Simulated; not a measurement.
Work function of some fcc solids

Method: HSE06 (PAW). References are measured values at room or unstated temperature, uncorrected, so that the deviations hold thermal and zero-point effects besides the level's error.

Values in eV.

```csv
solid,reference,HSE06,deviation (eV)
fcc Ag (100),4.36,4.10,-0.26
fcc Pd (111),5.67 (5.44–5.90),5.30,-0.37
fcc Au (111),5.33,5.11,-0.22
fcc Cu (111),4.9,?,?
fcc Ir (100),5.96†,5.75,-0.21
fcc Al (100),4.31 (4.31–4.42),4.30,-0.010
fcc Pt (110),5.53 (5.40–5.53),5.21,-0.32
fcc Pt (111),5.91 (5.91–6.10),5.86,-0.050
```

Problem. Estimate the withheld HSE06 value.

Solution. The deviations of the other rows run from -0.37 eV to -0.010 eV, with a median of -0.22 eV; carried to the reference 4.90 it gives 4.68 eV. The run gives 4.57 eV (-0.33 eV); the row was picked among those where that median comes within half of the row's own deviation. Over these 8 values the mean deviation is -0.22 eV, the mean absolute deviation 0.22 eV (median 0.24 eV), and the worst case fcc Pd (111) at -0.37 eV; the value is below the reference in 8 of 8 cases.

Spin–orbit coupling is left out, also for the solids with elements from indium on (fcc Au, fcc Ir, fcc Pt); its size isn't shown.

† marks references with one source in our tables, § those from which another value on file, of any temperature, differs by over 15 %.

Brackets give the range of our sources, which can hold other temperatures.

Differences are worked out from the printed values.

Cells: HSE06 at the r²SCAN cell. The surfaces are unreconstructed 1×1 slabs of 6 atoms (Pt (110): 8), though clean Ir (100), Pt (110) and Au (111) reconstruct; the deviations also hold this difference and the thin slabs' size effects. Caveats: exact exchange on metals is sensitive to the k mesh and can open a false gap (fcc Ag, fcc Pd, fcc Au, fcc Cu, fcc Ir, fcc Al and 1 more). The program's density-functional and Hartree–Fock values are scalar-relativistic unless marked +SOC, with PAW data made under PBE.

Not in this set, of the fcc surfaces with a reference value in our tables and a result at some level: 16 for no value at HSE06 (not run, a failed fit, an unstable or unbound cell, or a value held back for tests); 5 for a structure that the level left (HSE06) (fcc Pd, fcc Pd, fcc Pt, fcc Pt, fcc Pt); 2 for a magnetic order that the level lost (HSE06) (fcc Ni, fcc Ni). These can be a level's worst cases. Layered and molecular crystals are counted apart. The metals Ce to Yb are counted apart.

References as tabulated in Patra et al. (2017), arXiv:1702.08515; Tran et al. (2019), arXiv:1902.07811.
